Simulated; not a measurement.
# SiNH₅ (singlet): correlated methods under varied settings at distance N1–H4 along a hydrogen transfer = 1.067 Å

What do other methods and options give for SiNH₅ (singlet) at this geometry, and how long do they take?

The runs use an electronic-structure code, Gaussian basis; the settings change from run to run.

3 further runs of the same task are left out: 2 that didn't finish, 1 set aside as unsound or not needed.

## 1. The geometry

The geometry derives from fragments relaxed apart (PBE0/def2-TZVP) and kept rigid, so it is no stationary point. A hydrogen atom is moved between rigid fragments.

7 atoms, charge 0, spin multiplicity 1.

Atoms are counted from 1 here; the program's logs count them from 0.

Bond lengths: N1–H2 1.012 Å, N1–H3 1.012 Å, N1–H4 1.067 Å, Si5–H6 1.526 Å, Si5–H7 1.526 Å. Angles: H2–N1–H3 107.1°, H2–N1–H4 107.1°, H3–N1–H4 107.1°, H6–Si5–H7 91.2°.

As a file:

```
N    -1.8456    0.0253   -0.0188
H    -2.1429    0.9931   -0.0188
H    -2.1429   -0.3770    0.8614
H    -0.7786    0.0253   -0.0188
Si    0.9874    0.0253   -0.0188
H     1.5996   -0.8490    1.0712
H     1.5996   -0.8490   -1.1088
```

## 2. CCSD on RHF/cc-pVDZ

The input, in.yaml:

```yaml
crystal:
  periodic: [false, false, false]
  atoms:
    - {symbol: N, position_ang: [-1.845618, 0.025300, -0.018825]}
    - {symbol: H, position_ang: [-2.142898, 0.993134, -0.018825]}
    - {symbol: H, position_ang: [-2.142897, -0.376999, 0.861435]}
    - {symbol: H, position_ang: [-0.778618, 0.025300, -0.018825]}
    - {symbol: Si, position_ang: [0.987382, 0.025300, -0.018825]}
    - {symbol: H, position_ang: [1.599562, -0.848984, 1.071187]}
    - {symbol: H, position_ang: [1.599562, -0.848984, -1.108837]}
basis:
  gaussian: {orbitals: cc-pVDZ}
magnetization: {spin_polarized: false}
correlation: {method: ccsd, electrons: outside_noble_gas}
accuracy: high
scf: {lower_state_search: off}
```

Started as:

```
> dft run in.yaml --threads 1 --pin off --events-out ev --progress --plain --max-ram 2393MiB
```

What it wrote:

```text
Functional definition: HF
  name "HF"
  cite "Fock, Z. Phys. 61, 126 (1930) doi:10.1007/BF01340294"
  parent pbe
  exchange = exact_x
  correlation = 0
these checks for a lower state are left out or cut short: stability, starts, cluster_reference, orbital_swaps, neighbouring_geometries, increment
1284 factors; integrals over basis functions are off by at most 3.7e-9 eV
mean field evaluation 1: about -9417.5492 eV, gradient 3.0e1 eV
mean field evaluation 2: about -9417.5532 eV, gradient 3.0e1 eV
mean field evaluation 4: about -9419.8183 eV, gradient 2.5e0 eV
mean field evaluation 8: about -9419.8816 eV, gradient 1.4e-1 eV
mean field -9419.88221187 eV, -346.1742862608 hartree, gradient 7.6e-8 eV, S^2 0.000000; 0 other end points of the search recorded, 0 dependent functions left out
6 core orbitals not correlated: weight in the atoms' cores, before any rotation towards them, 1.000 or more for the frozen orbitals, at most 0.000 for the correlated occupied ones
reference -9419.88221187 eV, -346.1742862608 hartree; 7, 7 occupied and 44, 44 virtual orbitals, 1284 factors
second order -7.85055409 eV of doubles, -0.00000000 eV of singles
cycle   1  -8.59459248 eV  change   -7.4e-1 eV  update   7.6e-2
cycle   2  -8.92532971 eV  change   -3.3e-1 eV  update   2.9e-2
cycle   3  -8.97328468 eV  change   -4.8e-2 eV  update   1.3e-2
cycle   4  -8.97183047 eV  change    1.5e-3 eV  update   5.4e-3
cycle   5  -8.97162964 eV  change    2.0e-4 eV  update   2.4e-3
cycle   6  -8.97166204 eV  change   -3.2e-5 eV  update   1.1e-3
cycle   7  -8.97128950 eV  change    3.7e-4 eV  update   5.7e-4
cycle   8  -8.97135370 eV  change   -6.4e-5 eV  update   2.9e-4
cycle   9  -8.97144494 eV  change   -9.1e-5 eV  update   1.4e-4
cycle  10  -8.97138856 eV  change    5.6e-5 eV  update   6.7e-5
cycle  11  -8.97140548 eV  change   -1.7e-5 eV  update   3.7e-5
cycle  12  -8.97140383 eV  change    1.7e-6 eV  update   2.0e-5
cycle  13  -8.97141022 eV  change   -6.4e-6 eV  update   9.6e-6
cycle  14  -8.97141042 eV  change   -2.0e-7 eV  update   3.4e-6
cycle  15  -8.97140952 eV  change    9.1e-7 eV  update   1.8e-6
cycle  16  -8.97140878 eV  change    7.4e-7 eV  update   6.3e-7
cycle  17  -8.97140878 eV  change  -3.6e-11 eV  update   2.9e-7
cycle  18  -8.97140885 eV  change   -6.5e-8 eV  update   1.2e-7
cycle  19  -8.97140895 eV  change   -1.0e-7 eV  update   6.1e-8
cycle  20  -8.97140896 eV  change   -1.3e-8 eV  update   3.4e-8
cycle  21  -8.97140895 eV  change    8.9e-9 eV  update   2.2e-8
cycle  22  -8.97140904 eV  change   -9.1e-8 eV  update   1.3e-7
cycle  23  -8.97140910 eV  change   -5.4e-8 eV  update   4.8e-8
cycle  24  -8.97140912 eV  change   -2.5e-8 eV  update   1.4e-8
cycle  25  -8.97140913 eV  change   -8.3e-9 eV  update   5.8e-9
cycle  26  -8.97140913 eV  change   -1.3e-9 eV  update   2.5e-9
cycle  27  -8.97140913 eV  change  -9.8e-11 eV  update   1.3e-9
Total energy: -9428.85362100 eV, -346.5039794653 hartree
Checks for a lower state left out: stability, starts, cluster_reference, orbital_swaps, neighbouring_geometries, increment
```

Wall time 2.2 s (1 thread of Arm Neoverse V2, shared host).

From the report: correlation -8.9714 eV; T1 0.013; largest double amplitude 0.09.

## 3. CCSDT on RHF/STO-3G

Edit in.yaml of step 2 so:

```diff
@@ -11,6 +11,5 @@
 basis:
-  gaussian: {orbitals: cc-pVDZ}
+  gaussian: {orbitals: STO-3G}
 magnetization: {spin_polarized: false}
-correlation: {method: ccsd, electrons: outside_noble_gas}
-accuracy: high
-scf: {lower_state_search: off}
+correlation: {method: ccsdt, electrons: outside_noble_gas}
+scf: {lower_state_search: light}
```

The command is unchanged.

What it wrote:

```text
Functional definition: HF
  name "HF"
  cite "Fock, Z. Phys. 61, 126 (1930) doi:10.1007/BF01340294"
  parent pbe
  exchange = exact_x
  correlation = 0
311 factors; integrals over basis functions are off by at most 2.7e-8 eV
mean field evaluation 1: about -9307.8099 eV, gradient 1.6e1 eV
mean field evaluation 2: about -9307.8633 eV, gradient 1.6e1 eV
mean field evaluation 4: about -9308.7677 eV, gradient 9.0e-1 eV
mean field evaluation 8: about -9308.7750 eV, gradient 1.6e-2 eV
mean field evaluation 16: about -9308.7189 eV, gradient 2.2e-1 eV
mean field -9308.77497143 eV, -342.0911704858 hartree, gradient 1.6e-6 eV, S^2 0.000000; 0 other end points of the search recorded, 0 dependent functions left out; unrestricted orbitals would lower it
6 core orbitals not correlated: weight in the atoms' cores, before any rotation towards them, 1.000 or more for the frozen orbitals, at most 0.000 for the correlated occupied ones
reference -9308.77497143 eV, -342.0911704858 hartree; 7, 7 occupied and 6, 6 virtual orbitals, 311 factors
second order -2.36477082 eV of doubles, -0.00000000 eV of singles
cycle   1  -3.00804802 eV  change   -6.4e-1 eV  update   7.1e-2
cycle   2  -3.38482179 eV  change   -3.8e-1 eV  update   3.3e-2
cycle   3  -3.41550137 eV  change   -3.1e-2 eV  update   1.2e-2
cycle   4  -3.42117638 eV  change   -5.7e-3 eV  update   7.0e-3
cycle   5  -3.42194946 eV  change   -7.7e-4 eV  update   3.5e-3
cycle   6  -3.42170289 eV  change    2.5e-4 eV  update   1.7e-3
cycle   7  -3.42153494 eV  change    1.7e-4 eV  update   5.9e-4
cycle   8  -3.42185357 eV  change   -3.2e-4 eV  update   2.7e-4
cycle   9  -3.42198611 eV  change   -1.3e-4 eV  update   1.2e-4
cycle  10  -3.42194681 eV  change    3.9e-5 eV  update   6.5e-5
cycle  11  -3.42193686 eV  change    1.0e-5 eV  update   3.2e-5
cycle  12  -3.42192693 eV  change    9.9e-6 eV  update   1.2e-5
cycle  13  -3.42193108 eV  change   -4.2e-6 eV  update   5.6e-6
cycle  14  -3.42193740 eV  change   -6.3e-6 eV  update   2.7e-6
cycle  15  -3.42194064 eV  change   -3.2e-6 eV  update   1.3e-6
cycle  16  -3.42194100 eV  change   -3.6e-7 eV  update   5.9e-7
Total energy: -9312.19691243 eV, -342.2169244980 hartree
```

Wall time 0.18 s (1 thread of Arm Neoverse V2, shared host).

From the report: correlation -3.4219 eV; T1 0.010; largest double amplitude 0.14.

## 4. CASCI(6,4)/6-31G

Edit in.yaml of step 3 so:

```diff
@@ -11,5 +11,4 @@
 basis:
-  gaussian: {orbitals: STO-3G}
-magnetization: {spin_polarized: false}
-correlation: {method: ccsdt, electrons: outside_noble_gas}
-scf: {lower_state_search: light}
+  gaussian: {orbitals: 6-31G}
+correlation: {active_space: {window: {electrons: 6, orbitals: 4}, fixed_orbitals: true, states: [{multiplicity: 1, weights: [1, 0.5, 1]}], root: 1}}
+accuracy: high
```

The command is unchanged.

What it wrote:

```text
Functional definition: HF
  name "HF"
  cite "Fock, Z. Phys. 61, 126 (1930) doi:10.1007/BF01340294"
  parent pbe
  exchange = exact_x
  correlation = 0
770 factors; integrals over basis functions are off by at most 3.8e-9 eV
mean field evaluation 1: about -9415.7064 eV, gradient 2.7e1 eV
mean field evaluation 2: about -9415.7057 eV, gradient 2.7e1 eV
mean field evaluation 4: about -9417.6022 eV, gradient 2.1e0 eV
mean field evaluation 8: about -9417.6451 eV, gradient 2.7e-3 eV
mean field -9417.64506013 eV, -346.0920724509 hartree, gradient 2.1e-8 eV, S^2 0.000000; 0 other end points of the search recorded, 0 dependent functions left out
reference -9417.64506013 eV, -346.0920724509 hartree; 13, 13 occupied and 19, 19 virtual orbitals, 770 factors
state -9417.74908573 eV, -346.0958953209 hartree
state -9414.89389926 eV, -345.9909691534 hartree
state -9412.09841636 eV, -345.8882370518 hartree
Total energy: -9414.89389926 eV, -345.9909691534 hartree
```

It took 0.3 s on 1 thread of Arm Neoverse V2, shared host.

From the report: 16 determinants; active occupations (of the averaged states) 1.99, 1.71, 1.64, 0.67.

## 5. CISD/cc-pVDZ

Edit in.yaml of step 4 so:

```diff
@@ -11,4 +11,4 @@
 basis:
-  gaussian: {orbitals: 6-31G}
-correlation: {active_space: {window: {electrons: 6, orbitals: 4}, fixed_orbitals: true, states: [{multiplicity: 1, weights: [1, 0.5, 1]}], root: 1}}
-accuracy: high
+  gaussian: {orbitals: cc-pVDZ}
+correlation: {active_space: {ras: {orbitals: [7, 0, 44], electrons: 14, max_holes: 2, max_particles: 2}, fixed_orbitals: true}}
+scf: {lower_state_search: off}
```

Same command.

What it wrote:

```text
Functional definition: HF
  name "HF"
  cite "Fock, Z. Phys. 61, 126 (1930) doi:10.1007/BF01340294"
  parent pbe
  exchange = exact_x
  correlation = 0
these checks for a lower state are left out or cut short: stability, starts, cluster_reference, orbital_swaps, neighbouring_geometries, increment
532 factors; integrals over basis functions are off by at most 1.4e-3 eV
mean field evaluation 1: about -9417.5535 eV, gradient 3.0e1 eV
mean field evaluation 2: about -9417.5549 eV, gradient 3.0e1 eV
mean field evaluation 4: about -9419.8182 eV, gradient 2.5e0 eV
mean field evaluation 8: about -9419.8816 eV, gradient 1.4e-1 eV
mean field -9419.88216752 eV, -346.1742846310 hartree, gradient 2.6e-6 eV, S^2 0.000000; 0 other end points of the search recorded, 0 dependent functions left out
reference -9419.88216752 eV, -346.1742846310 hartree; 13, 13 occupied and 44, 44 virtual orbitals, 532 factors
state -9427.95956376 eV, -346.4711234675 hartree
Total energy: -9427.95956376 eV, -346.4711234675 hartree
Checks for a lower state left out: stability, starts, cluster_reference, orbital_swaps, neighbouring_geometries, increment
```

Run time: 2.8 s. Hardware: 1 thread of Arm Neoverse V2, shared host.

From the report: 135,213 determinants.

## 6. All runs side by side

```csv
level,correlated,functions,energy (eV),time
CCSD on RHF/cc-pVDZ,outside noble gas,57,-9428.8536,2.2 s
CCSDT on RHF/STO-3G,outside noble gas,19,-9312.1969,0.18 s
"CASCI(6,4)/6-31G (excited root 1 of an average)",,32,-9414.8939,0.3 s
CISD/cc-pVDZ,outside noble gas,57,-9427.9596,2.8 s
```

## 7. Results

```
quantity                        value
    runs                            4
quickest  CCSDT on RHF/STO-3G, 0.18 s
 slowest          CISD/cc-pVDZ, 2.8 s
```

What this shows: Total energies in different bases, with other cores or another treatment of relativity can't be set against each other. CISD/cc-pVDZ took 16 times as long as CCSDT on RHF/STO-3G; the jobs differ in more than the method.
